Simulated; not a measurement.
HfN (rock salt, Fm-3m), the unnamed program at the PBEsol level (PAW), all energies at zero smearing, with the estimated change up to a 700 eV cutoff added, with one set of potentials and settings (totals compare only within such a set). Cell of 2 atoms (1 N, 1 Hf): -15980.257 eV.

```tsv
element	reference phase	E (eV/atom)
N	P2_13, 8 atoms in the cell	-378.4882
Hf	P6_3/mmc, 2 atoms in the cell	-15598.0268
```

Formation energy per atom, worked out: (-15980.257 − 1×(-378.4882) − 1×(-15598.0268))/2 = -1.871 eV/atom (-181 kJ per mol of atoms), at 0 K, without zero-point energy or fitted corrections.

Measured, for comparison: ΔH_f (eV/atom) -1.94 [room temperature; 298 K; as given in Rico Friedrich, Stefano Curtarolo, The Journal of Chemical Physics (2024), arXiv:2310.18187] against -1.87. The calculation is for a static lattice.

The PBEsol relaxation kept the symmetry of its start. No spin polarisation was allowed. The references are the lowest solids computed at this level, not always the standard phases (solids in place of the gases). Spin–orbit coupling is left out wherever it is not named.

Potentials: the later of the program's two PAW sets.
